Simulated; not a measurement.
# MgNH (triplet): from Hartree-Fock to the top rungs at distance N1–Mg2 = 3.548 Å, 6-31G, part 2 of 2

Gaussian basis; 6-31G, core rule «outside noble gas», up to 6 orbitals frozen.

### Step 12. CASSCF and MRCISD+Q, 4 electrons in 4 orbitals

The input, in.yaml:

```yaml
crystal:
  periodic: [false, false, false]
  atoms:
    - {symbol: N, position_ang: [0.000000, 0.000000, 0.845667]}
    - {symbol: Mg, position_ang: [0.000000, 0.000000, -2.702333]}
    - {symbol: H, position_ang: [0.000000, 0.000000, 1.856667]}
basis:
  gaussian: {orbitals: 6-31G}
magnetization: {spin_polarized: false, initial_magnetization: 2}
correlation: {method: fic_mrcisd_q, electrons: outside_noble_gas, active_space: {window: {electrons: 4, orbitals: 4}}}
```

The run is started by

```console
> dft run in.yaml --threads 1 --pin off --events-out ev --progress --plain --max-ram 2393MiB
```

Standard output (excerpt; [...] marks lines left out):

```text
Functional definition: HF
  name "HF"
  cite "Fock, Z. Phys. 61, 126 (1930) doi:10.1007/BF01340294"
  parent pbe
[...]
296 factors; integrals over basis functions are off by at most 3.8e-4 eV
[...]
mean field -6926.19389358 eV, -254.5329308461 hartree, gradient 6.9e-7 eV, S^2 2.000000; 4 other end points of the search recorded, 0 dependent functions left out
reference -6926.19389358 eV, -254.5329308461 hartree; 11, 9 occupied and 13, 15 virtual orbitals, 296 factors
state -6926.82951091 eV, -254.5562893521 hartree
contracted CI cycle   1: correlation 0.00000000 eV, 0.0000000000 hartree, residual 1.02e1 eV
contracted CI cycle   2: correlation -1.99576035 eV, -0.0733428400 hartree, residual 2.34e0 eV
contracted CI cycle   3: correlation -2.10826530 eV, -0.0774773208 hartree, residual 6.01e-1 eV
contracted CI cycle   4: correlation -2.11563133 eV, -0.0777480172 hartree, residual 1.91e-1 eV
[...]
contracted CI cycle   2: correlation -2.25614133 eV, -0.0829116648 hartree, residual 2.00e0 eV
contracted CI cycle   3: correlation -2.37966441 eV, -0.0874510540 hartree, residual 6.27e-1 eV
contracted CI cycle   4: correlation -2.39075690 eV, -0.0878586956 hartree, residual 2.31e-1 eV
contracted CI cycle   5: correlation -2.39210130 eV, -0.0879081013 hartree, residual 6.46e-2 eV
contracted CI cycle   6: correlation -2.39220708 eV, -0.0879119887 hartree, residual 1.87e-2 eV
contracted CI cycle   7: correlation -2.39221553 eV, -0.0879122991 hartree, residual 5.99e-3 eV
contracted CI cycle   8: correlation -2.39221641 eV, -0.0879123314 hartree, residual 1.89e-3 eV
contracted CI cycle   9: correlation -2.39221650 eV, -0.0879123350 hartree, residual 7.25e-4 eV
state -6926.53275876 eV, -254.5453839120 hartree; corrected -6929.08864896 eV, -254.6393111442 hartree
state -6926.82951091 eV, -254.5562893521 hartree; corrected -6929.12779514 eV, -254.6407497400 hartree
Total energy: -6929.12779514 eV, -254.6407497400 hartree
```

It took 1 s on 1 thread of Arm Neoverse V2, shared host.

From the report: 10 determinants; active occupations 1.97, 1.00, 1.00, 0.03.

### Step 13. CASSCF and NEVPT2, 4 electrons in 4 orbitals

Edit in.yaml of step 12 so:

```diff
@@ -9,2 +9,2 @@
 magnetization: {spin_polarized: false, initial_magnetization: 2}
-correlation: {method: fic_mrcisd_q, electrons: outside_noble_gas, active_space: {window: {electrons: 4, orbitals: 4}}}
+correlation: {method: sc_nevpt2, electrons: outside_noble_gas, active_space: {window: {electrons: 4, orbitals: 4}}}
```

Same command.

Standard output (excerpt; [...] marks lines left out):

```text
Functional definition: HF
  name "HF"
  cite "Fock, Z. Phys. 61, 126 (1930) doi:10.1007/BF01340294"
  parent pbe
[...]
296 factors; integrals over basis functions are off by at most 3.8e-4 eV
[...]
mean field -6926.19389358 eV, -254.5329308461 hartree, gradient 6.9e-7 eV, S^2 2.000000; 4 other end points of the search recorded, 0 dependent functions left out
reference -6926.19389358 eV, -254.5329308461 hartree; 11, 9 occupied and 13, 15 virtual orbitals, 296 factors
state -6926.82951091 eV, -254.5562893521 hartree
state -6926.82951091 eV, -254.5562893521 hartree; corrected -6928.41056312 eV, -254.6143919494 hartree
state -6926.53275876 eV, -254.5453839120 hartree
state -6926.53275876 eV, -254.5453839120 hartree; corrected -6928.35036116 eV, -254.6121795680 hartree
state -6926.82951091 eV, -254.5562893521 hartree; corrected -6928.41056312 eV, -254.6143919494 hartree
Total energy: -6928.41056312 eV, -254.6143919494 hartree
```

Wall time 0.51 s (1 thread of Arm Neoverse V2, shared host).

From the report: 10 determinants; active occupations 1.97, 1.00, 1.00, 0.03.

### Step 14. CASSCF and MRCISD+Q, 8 electrons in 9 orbitals

Edit in.yaml of step 13 so:

```diff
@@ -9,2 +9,2 @@
 magnetization: {spin_polarized: false, initial_magnetization: 2}
-correlation: {method: sc_nevpt2, electrons: outside_noble_gas, active_space: {window: {electrons: 4, orbitals: 4}}}
+correlation: {method: fic_mrcisd_q, electrons: outside_noble_gas, active_space: {window: {electrons: 8, orbitals: 9}, shells: [{species: H, l: s, shell: 1}, {species: Mg, l: s, shell: 3}, {species: Mg, l: p, shell: 3}, {species: "N", l: s, shell: 2}, {species: "N", l: p, shell: 2}]}}
```

The command is unchanged.

Standard output (excerpt; [...] marks lines left out):

```text
Functional definition: HF
  name "HF"
  cite "Fock, Z. Phys. 61, 126 (1930) doi:10.1007/BF01340294"
  parent pbe
[...]
491 factors; integrals over basis functions are off by at most 1.5e-7 eV
[...]
mean field -6926.19388989 eV, -254.5329307105 hartree, gradient 6.9e-7 eV, S^2 2.000000; 4 other end points of the search recorded, 0 dependent functions left out
reference -6926.19388989 eV, -254.5329307105 hartree; 11, 9 occupied and 13, 15 virtual orbitals, 491 factors
state -6927.76554450 eV, -254.5906879523 hartree
contracted CI cycle   1: correlation 0.00000000 eV, 0.0000000000 hartree, residual 9.51e0 eV
contracted CI cycle   2: correlation -1.22884825 eV, -0.0451593404 hartree, residual 1.97e0 eV
contracted CI cycle   3: correlation -1.28381741 eV, -0.0471794196 hartree, residual 3.65e-1 eV
contracted CI cycle   4: correlation -1.28612261 eV, -0.0472641341 hartree, residual 8.32e-2 eV
contracted CI cycle   5: correlation -1.28624308 eV, -0.0472685612 hartree, residual 1.87e-2 eV
contracted CI cycle   6: correlation -1.28624914 eV, -0.0472687839 hartree, residual 4.93e-3 eV
contracted CI cycle   7: correlation -1.28624954 eV, -0.0472687986 hartree, residual 1.48e-3 eV
contracted CI cycle   8: correlation -1.28624957 eV, -0.0472688000 hartree, residual 4.59e-4 eV
state -6927.76554450 eV, -254.5906879523 hartree; corrected -6929.07862810 eV, -254.6389428846 hartree
Total energy: -6929.07862810 eV, -254.6389428846 hartree
Checks for a lower state left out: starts, orbital_swaps
```

Wall time 3.8 s (1 thread of Arm Neoverse V2, shared host); peak memory 0.31 GiB.

From the report: 3,880 determinants; active occupations 2.00, 1.98, 1.85, 1.00, 1.00, 0.05, 0.05, 0.04, 0.03.

### Step 15. CASSCF and NEVPT2, 8 electrons in 9 orbitals

The input, in.yaml:

```yaml
crystal:
  periodic: [false, false, false]
  atoms:
    - {symbol: N, position_ang: [0.000000, 0.000000, 0.845667]}
    - {symbol: Mg, position_ang: [0.000000, 0.000000, -2.702333]}
    - {symbol: H, position_ang: [0.000000, 0.000000, 1.856667]}
basis:
  gaussian: {orbitals: 6-31G}
magnetization: {spin_polarized: false, initial_magnetization: 2}
correlation: {method: sc_nevpt2, electrons: outside_noble_gas, active_space: {window: {electrons: 8, orbitals: 9}, shells: [{species: H, l: s, shell: 1}, {species: Mg, l: s, shell: 3}, {species: Mg, l: p, shell: 3}, {species: "N", l: s, shell: 2}, {species: "N", l: p, shell: 2}]}}
```

The command is unchanged.

Standard output (excerpt; [...] marks lines left out):

```text
Functional definition: HF
  name "HF"
  cite "Fock, Z. Phys. 61, 126 (1930) doi:10.1007/BF01340294"
  parent pbe
[...]
491 factors; integrals over basis functions are off by at most 1.5e-7 eV
[...]
mean field -6926.19388989 eV, -254.5329307105 hartree, gradient 6.9e-7 eV, S^2 2.000000; 4 other end points of the search recorded, 0 dependent functions left out
reference -6926.19388989 eV, -254.5329307105 hartree; 11, 9 occupied and 13, 15 virtual orbitals, 491 factors
state -6927.76554450 eV, -254.5906879523 hartree
state -6927.76554450 eV, -254.5906879523 hartree; corrected -6928.75774713 eV, -254.6271507265 hartree
Total energy: -6928.75774713 eV, -254.6271507265 hartree
Checks for a lower state left out: starts, orbital_swaps
```

Run time: 2.6 s. Hardware: 1 thread of Arm Neoverse V2, shared host.

From the report: 3,880 determinants; active occupations 2.00, 1.98, 1.85, 1.00, 1.00, 0.05, 0.05, 0.04, 0.03.

### Step 16. Full CI

The input, in.yaml:

```yaml
crystal:
  periodic: [false, false, false]
  atoms:
    - {symbol: N, position_ang: [0.000000, 0.000000, 0.845667]}
    - {symbol: Mg, position_ang: [0.000000, 0.000000, -2.702333]}
    - {symbol: H, position_ang: [0.000000, 0.000000, 1.856667]}
basis:
  gaussian: {orbitals: 6-31G}
magnetization: {spin_polarized: false, initial_magnetization: 2}
correlation: {method: fci, electrons: outside_noble_gas}
```

Launched as before.

Standard output (excerpt; [...] marks lines left out):

```text
Functional definition: HF
  name "HF"
  cite "Fock, Z. Phys. 61, 126 (1930) doi:10.1007/BF01340294"
  parent pbe
[...]
491 factors; integrals over basis functions are off by at most 1.5e-7 eV
[...]
mean field -6926.19388989 eV, -254.5329307105 hartree, gradient 6.9e-7 eV, S^2 2.000000; 4 other end points of the search recorded, 0 dependent functions left out
[...]
6 core orbitals not correlated: weight in the atoms' cores, before any rotation towards them, 1.000 or more for the frozen orbitals, at most 0.000 for the correlated occupied ones
reference -6926.19388989 eV, -254.5329307105 hartree; 5, 3 occupied and 13, 15 virtual orbitals, 491 factors
state -6929.08467512 eV, -254.6391651083 hartree
Total energy: -6929.08467512 eV, -254.6391651083 hartree
```

Wall time 16 s (1 thread of Arm Neoverse V2, shared host); peak memory 0.35 GiB.

From the report: 2,340,352 determinants, symmetry A2.

### Step 17. How many determinants matter

Natural occupations of the FCI state about the gap (report; correlated orbitals 1 to 10): 1.982, 1.967, 1.851, 0.994, 0.994, 0.052, 0.052, 0.044, 0.030, 0.012. The count of effectively unpaired electrons, Σ n²(2 − n)², is 2.11; a single determinant of this spin has 2.

### Step 18. The ladder

The yardstick is full CI for this spin, exact in this basis with these frozen cores. Rows without a time are mean-field rows or come out of runs for another level: lower rungs of the coupled-cluster runs, CASSCF and MRCISD of the multireference runs, or the Hartree-Fock search. The times of RCCSD(T), UCCSD(T) include forces.

Differences are taken before rounding.

| method | energy from the lowest ROHF (kJ/mol) | from FCI (kJ/mol) | time |
| --- | --- | --- | --- |
| ROHF | 0.0 | +278.9 |  |
| UHF | -12.4 | +266.5 |  |
| RMP2 | -203.9 | +75.0 |  |
| UMP2 | -207.2 | +71.8 |  |
| CISD | -259.4 | +19.5 | 0.81 s |
| RCCSD | -276.8 | +2.1 |  |
| UCCSD | -276.9 | +2.1 |  |
| RCCSD(T) | -278.3 | +0.6 | 0.87 s |
| UCCSD(T) | -278.4 | +0.6 | 1.1 s |
| BCCD(T) | -278.2 | +0.7 | 0.81 s |
| RCCSDT | -278.7 | +0.3 |  |
| UCCSDT | -278.7 | +0.2 |  |
| CISDTQ | -278.5 | +0.5 | 5.5 s |
| RCCSDT(Q) | -278.9 | 0.0 | 2.6 s |
| UCCSDT(Q) | -279.0 | -0.1 | 2.6 s |
| RCCSDTQ | -278.9 | 0.0 | 21 s |
| UCCSDTQ | -279.0 | -0.1 | 22 s |
| CASSCF pair | -61.3 | +217.6 |  |
| NEVPT2 pair | -213.9 | +65.0 | 0.51 s |
| MRCISD pair | -265.5 | +13.4 |  |
| MRCISD+Q pair | -283.1 | -4.2 | 1 s |
| CASSCF valence | -151.6 | +127.3 |  |
| NEVPT2 valence | -247.4 | +31.5 | 2.6 s |
| MRCISD valence | -275.7 | +3.2 |  |
| MRCISD+Q valence | -278.3 | +0.6 | 3.8 s |
| FCI | -278.9 | 0 | 16 s |

Among the levels timed on like hardware and quicker than the yardstick, those that no quicker one beats, quickest first: NEVPT2 pair (0.51 s, +65.0 kJ/mol); BCCD(T) (0.81 s, +0.7 kJ/mol); RCCSD(T) (0.87 s, +0.6 kJ/mol); UCCSD(T) (1.1 s, +0.6 kJ/mol); RCCSDT(Q) (2.6 s, 0.0 kJ/mol).

### Step 19. Outcome

The summary covers parts 1 to 2.

```
                         quantity                                                                                                                                                       value
          FCI from the ROHF energy                                                                                                                                                  -2.8908 eV
                    RMP2 from FCI                                                                                                                                                +75.0 kJ/mol
                    UMP2 from FCI                                                                                                                                                +71.8 kJ/mol
                   RCCSD from FCI                                                                                                                                                 +2.1 kJ/mol
                RCCSD(T) from FCI                                                                                                                                                 +0.6 kJ/mol
                UCCSD(T) from FCI                                                                                                                                                 +0.6 kJ/mol
               RCCSDT(Q) from FCI                                                                                                                                                  0.0 kJ/mol
               UCCSDT(Q) from FCI                                                                                                                                                 -0.1 kJ/mol
             NEVPT2 pair from FCI                                                                                                                                                +65.0 kJ/mol
           MRCISD+Q pair from FCI                                                                                                                                                 -4.2 kJ/mol
          NEVPT2 valence from FCI                                                                                                                                                +31.5 kJ/mol
levels within 1 kcal/mol (43 meV)  RCCSD, UCCSD, RCCSD(T), UCCSD(T), BCCD(T), RCCSDT, UCCSDT, CISDTQ, RCCSDT(Q), UCCSDT(Q), RCCSDTQ, UCCSDTQ, MRCISD+Q pair, MRCISD valence, MRCISD+Q valence
                    T1 diagnostic                                                                                                                                                       0.018
   effectively unpaired electrons                                                                                                                                                        2.11
```

What this shows: RCCSD(T) misses by +0.6 kJ/mol, 0.2 % of the correlation energy. MRCISD+Q pair falls below full CI: the +Q correction isn't variational, and the cores differ from full CI's. One determinant dominates. Of the multireference levels listed MRCISD+Q valence comes nearest in total energy (+0.6 kJ/mol), which doesn't show that its space is the better one. These misses are within one basis, not against nature; the frozen cores of restricted and unrestricted runs differ, which can shift their rows.

Levels on UHF freeze UHF's core orbitals, full CI those of ROHF, so the U rows can settle a little off it for that reason alone.

With open shells the CI space here admits some higher excitations, so it is larger than plain CISD.

For cost: RCCSDT(Q) gets within 0.0 kJ/mol in 2.6 s, where FCI took 16 s; the quickest level in the cost chart, NEVPT2 pair, takes 0.51 s and misses by 65.0 kJ/mol.
